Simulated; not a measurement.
# LiS− (triplet): correlated methods under varied settings, part 2 of 2

Gaussian basis; the settings change from run to run. Earlier steps stand in the parts before.

### 8 CCSD on UHF/x2c-TZVPPall

in.yaml

```yaml
crystal:
  periodic: [false, false, false]
  atoms:
    - {symbol: S, position_ang: [0.000000, 0.000000, 0.000000]}
    - {symbol: Li, position_ang: [0.000000, 0.000000, 2.269100]}
basis:
  gaussian: {orbitals: x2c-TZVPPall}
total_charge: -1
magnetization: {spin_polarized: true, initial_magnetization: 2}
correlation: {method: ccsd, electrons: valence}
accuracy: high
scf: {omitted_lower_state_checks: [cluster_reference]}
output: {forces: true}
```

Run with:

```
> dft run in.yaml --threads 1 --pin off --events-out ev --progress --plain --max-ram 2393MiB
```

What it wrote:

```text
Functional definition: HF
  name "HF"
  cite "Fock, Z. Phys. 61, 126 (1930) doi:10.1007/BF01340294"
  parent pbe
  exchange = exact_x
  correlation = 0
these checks for a lower state are left out or cut short: cluster_reference
854 factors; integrals over basis functions are off by at most 3.8e-9 eV
mean field evaluation 1: about -11047.8300 eV, gradient 1.3e1 eV
mean field evaluation 2: about -11047.8416 eV, gradient 1.3e1 eV
mean field evaluation 4: about -11050.3377 eV, gradient 2.8e0 eV
mean field evaluation 8: about -11050.5884 eV, gradient 1.9e-1 eV
mean field evaluation 16: about -11050.5893 eV, gradient 1.5e-7 eV
mean field evaluation 32: about -11050.0244 eV, gradient 1.8e0 eV
mean field evaluation 64: about -11050.5891 eV, gradient 1.1e-1 eV
mean field evaluation 96: about -11050.0419 eV, gradient 1.4e-7 eV
mean field -11050.58926665 eV, -406.1016651909 hartree, gradient 1.1e-8 eV, S^2 2.010616; 8 other end points of the search recorded, 0 dependent functions left out
5 core orbitals not correlated: weight in the atoms' cores, before any rotation towards them, 1.000 or more for the frozen orbitals, at most 0.000 for the correlated occupied ones
reference -11050.58926665 eV, -406.1016651909 hartree; 6, 4 occupied and 50, 52 virtual orbitals, 854 factors
second order -5.02252849 eV of doubles, -0.00000000 eV of singles
cycle   1  -5.57479443 eV  change   -5.5e-1 eV  update   4.9e-2
cycle   2  -5.74102398 eV  change   -1.7e-1 eV  update   1.8e-2
cycle   3  -5.75005797 eV  change   -9.0e-3 eV  update   6.3e-3
cycle   4  -5.74788363 eV  change    2.2e-3 eV  update   2.5e-3
cycle   5  -5.74737953 eV  change    5.0e-4 eV  update   1.1e-3
cycle   6  -5.74751075 eV  change   -1.3e-4 eV  update   3.9e-4
cycle   7  -5.74754044 eV  change   -3.0e-5 eV  update   1.5e-4
cycle   8  -5.74753761 eV  change    2.8e-6 eV  update   6.4e-5
cycle   9  -5.74753954 eV  change   -1.9e-6 eV  update   2.4e-5
cycle  10  -5.74754438 eV  change   -4.8e-6 eV  update   7.8e-6
cycle  11  -5.74754537 eV  change   -1.0e-6 eV  update   3.0e-6
cycle  12  -5.74754393 eV  change    1.4e-6 eV  update   1.1e-6
cycle  13  -5.74754353 eV  change    4.0e-7 eV  update   4.7e-7
cycle  14  -5.74754339 eV  change    1.4e-7 eV  update   1.8e-7
cycle  15  -5.74754332 eV  change    6.5e-8 eV  update   6.1e-8
cycle  16  -5.74754333 eV  change   -9.6e-9 eV  update   2.8e-8
cycle  17  -5.74754334 eV  change   -5.7e-9 eV  update   1.7e-8
cycle  18  -5.74754346 eV  change   -1.2e-7 eV  update   6.5e-8
cycle  19  -5.74754348 eV  change   -2.5e-8 eV  update   2.0e-8
cycle  20  -5.74754349 eV  change   -5.4e-9 eV  update   5.2e-9
cycle  21  -5.74754349 eV  change  -8.0e-10 eV  update   1.7e-9
cycle  22  -5.74754349 eV  change  -6.0e-11 eV  update  6.5e-10
the calculation of the forces begins
Total energy: -11056.33681013 eV, -406.3128835182 hartree
Relativity: scalar
Atom 0 at     0.000000     0.000000     0.000000 Å, force     0.000000     0.000000    -0.030039 eV/Å
Atom 1 at     0.000000     0.000000     2.269100 Å, force    -0.000000    -0.000000     0.030039 eV/Å
Dipole moment:     0.000000    -0.000000    -1.151825 e Å
Checks for a lower state left out: cluster_reference
```

It took 38 s on 1 thread of Intel Xeon at 2.50GHz, shared host; peak memory 0.35 GiB.

From the report: ⟨S²⟩ of the determinant 2.011 (pure triplet: 2.00); correlation -5.7475 eV; T1 0.011; largest double amplitude 0.04.

### 9 CCSD/cc-pVDZ

in.yaml

```yaml
crystal:
  periodic: [false, false, false]
  atoms:
    - {symbol: S, position_ang: [0.000000, 0.000000, 0.000000]}
    - {symbol: Li, position_ang: [0.000000, 0.000000, 2.269100]}
basis:
  gaussian: {orbitals: cc-pVDZ}
total_charge: -1
magnetization: {spin_polarized: false, initial_magnetization: 2}
hamiltonian: {xc: {name: B3LYP}}
correlation: {method: ccsd, electrons: outside_noble_gas}
output: {forces: true}
```

Same command.

What it wrote:

```text
Functional definition: B3LYP
  name "B3LYP"
  cite "Stephens, Devlin, Chabalowski & Frisch, J. Phys. Chem. 98, 11623 (1994) doi:10.1021/j100096a001"
  cite "Becke, Phys. Rev. A 38, 3098 (1988) doi:10.1103/PhysRevA.38.3098"
  cite "Lee, Yang & Parr, Phys. Rev. B 37, 785 (1988) doi:10.1103/PhysRevB.37.785"
  cite "Vosko, Wilk & Nusair, Can. J. Phys. 58, 1200 (1980) doi:10.1139/p80-159"
  parameter a0 = 0.2
  parameter ax = 0.72
  parameter ac = 0.81
  exchange = (1 - a0 - ax)*slater_x + ax*b88_x + a0*exact_x
  correlation = (1 - ac)*vwn_rpa_c + ac*lyp_c
322 factors; integrals over basis functions are off by at most 3.1e-4 eV
mean field evaluation 1: about -11035.5805 eV, gradient 3.0e1 eV
mean field evaluation 2: about -11035.6373 eV, gradient 3.0e1 eV
mean field evaluation 4: about -11040.8406 eV, gradient 4.3e0 eV
mean field evaluation 8: about -11040.9756 eV, gradient 2.1e-1 eV
mean field evaluation 16: about -11040.9758 eV, gradient 5.5e-6 eV
mean field evaluation 32: about -11040.5458 eV, gradient 9.1e-1 eV
mean field -11040.97579328 eV, -405.7483765608 hartree, gradient 6.0e-6 eV, S^2 2.000000; 4 other end points of the search recorded, 0 dependent functions left out
mean field evaluation 64: about -11019.8981 eV, gradient 5.4e0 eV
mean field evaluation 96: about -11017.9153 eV, gradient 7.5e0 eV
6 core orbitals not correlated: weight in the atoms' cores, before any rotation towards them, 1.000 or more for the frozen orbitals, at most 0.000 for the correlated occupied ones
reference -11020.75524813 eV, -405.0052852324 hartree; 5, 3 occupied and 21, 23 virtual orbitals, 322 factors
second order -3.16101478 eV of doubles, -0.12893883 eV of singles
cycle   1  -3.60341085 eV  change   -3.1e-1 eV  update   4.0e-2
cycle   2  -3.68069477 eV  change   -7.7e-2 eV  update   1.4e-2
cycle   3  -3.69841059 eV  change   -1.8e-2 eV  update   6.2e-3
cycle   4  -3.69965160 eV  change   -1.2e-3 eV  update   2.7e-3
cycle   5  -3.69930029 eV  change    3.5e-4 eV  update   1.3e-3
cycle   6  -3.69925948 eV  change    4.1e-5 eV  update   5.3e-4
cycle   7  -3.69936425 eV  change   -1.0e-4 eV  update   2.4e-4
cycle   8  -3.69939402 eV  change   -3.0e-5 eV  update   9.0e-5
cycle   9  -3.69938637 eV  change    7.7e-6 eV  update   3.5e-5
cycle  10  -3.69938554 eV  change    8.3e-7 eV  update   1.4e-5
cycle  11  -3.69938617 eV  change   -6.3e-7 eV  update   6.6e-6
cycle  12  -3.69938533 eV  change    8.3e-7 eV  update   2.6e-6
cycle  13  -3.69938475 eV  change    5.9e-7 eV  update   1.1e-6
cycle  14  -3.69938452 eV  change    2.3e-7 eV  update   3.6e-7
cycle  15  -3.69938450 eV  change    1.9e-8 eV  update   1.3e-7
the calculation of the forces begins
Total energy: -11024.45463262 eV, -405.1412351051 hartree
Atom 0 at     0.000000     0.000000     0.000000 Å, force     0.000000    -0.000000    -0.219842 eV/Å
Atom 1 at     0.000000     0.000000     2.269100 Å, force    -0.000000    -0.000000     0.219842 eV/Å
Dipole moment:     0.000000    -0.000000    -1.544179 e Å
```

It took 12 s on 1 thread of Intel Xeon at 2.50GHz, shared host.

From the report: correlation -3.6994 eV; T1 0.017; largest double amplitude 0.04. The orbitals are Kohn-Sham ones, so correlation energy and T1 don't compare with those on Hartree-Fock orbitals.

### 10 CISD/cc-pVDZ

Edit in.yaml of step 9 so:

```diff
@@ -9,4 +9,3 @@
 magnetization: {spin_polarized: false, initial_magnetization: 2}
-hamiltonian: {xc: {name: B3LYP}}
-correlation: {method: ccsd, electrons: outside_noble_gas}
+correlation: {active_space: {ras: {orbitals: [9, 2, 21], electrons: 20, max_holes: 2, max_particles: 2}, fixed_orbitals: true}}
 output: {forces: true}
```

The command is unchanged.

What it wrote:

```text
Functional definition: HF
  name "HF"
  cite "Fock, Z. Phys. 61, 126 (1930) doi:10.1007/BF01340294"
  parent pbe
  exchange = exact_x
  correlation = 0
322 factors; integrals over basis functions are off by at most 3.1e-4 eV
mean field evaluation 1: about -11019.8461 eV, gradient 1.2e1 eV
mean field evaluation 2: about -11019.8689 eV, gradient 1.2e1 eV
mean field evaluation 4: about -11020.8899 eV, gradient 9.2e-1 eV
mean field evaluation 8: about -11020.9057 eV, gradient 2.8e-3 eV
mean field evaluation 16: about -11020.9057 eV, gradient 7.5e-5 eV
mean field evaluation 32: about -11020.8479 eV, gradient 2.2e0 eV
mean field -11020.90570819 eV, -405.0108145376 hartree, gradient 3.2e-6 eV, S^2 2.000000; 10 other end points of the search recorded, 0 dependent functions left out
reference -11020.90570819 eV, -405.0108145376 hartree; 11, 9 occupied and 21, 23 virtual orbitals, 322 factors
state -11024.53311695 eV, -405.1441193511 hartree
the calculation of the forces begins
Total energy: -11024.53311695 eV, -405.1441193511 hartree
Atom 0 at     0.000000     0.000000     0.000000 Å, force    -0.000000     0.000000    -0.212458 eV/Å
Atom 1 at     0.000000     0.000000     2.269100 Å, force     0.000000    -0.000000     0.212458 eV/Å
Dipole moment:     0.000000    -0.000000    -1.542493 e Å
```

It took 56 s on 1 thread of Intel Xeon at 2.50GHz, shared host.

From the report: 79,506 determinants.

### 11 The runs in one table

 † marks a result that the program doubts.

```tsv
level	correlated	functions	energy (eV)	time
MP2 on ROHF/def2-SVPD	outside noble gas	39	-11020.9821	9 s
CCSD on ROHF/cc-pVTZ	outside noble gas	64	-11026.2728	33 s
NEVPT4(SD)(2,3)/STO-3G †	outside noble gas	14	-10897.0236	1.8 s
CCSD(T) on ROHF/6-31++G**	outside noble gas	42	-11024.0354	2.8 s
MRCISD+Q(relaxed)(4,6)/6-31G	outside noble gas	22	-11021.2691	4.6 s
CCSD(T) on ROHF/cc-pVDZ	all	32	-11024.7611	14 s
CCSD on UHF/x2c-TZVPPall	valence	61	-11056.3368	38 s
CCSD/cc-pVDZ (on B3LYP orbitals)	outside noble gas	32	-11024.4546	12 s
CISD/cc-pVDZ	all	32	-11024.5331	56 s
```

### 12 Summary of results

This closing draws on all 2 parts.

```
quantity                            value
    runs                                9
quickest  NEVPT4(SD)(2,3)/STO-3G †, 1.8 s
 slowest               CISD/cc-pVDZ, 56 s
```

What this shows: Total energies in different bases, with other cores or another treatment of relativity can't be set against each other. CISD/cc-pVDZ took 32 times as long as NEVPT4(SD)(2,3)/STO-3G †; the jobs differ in more than the method.
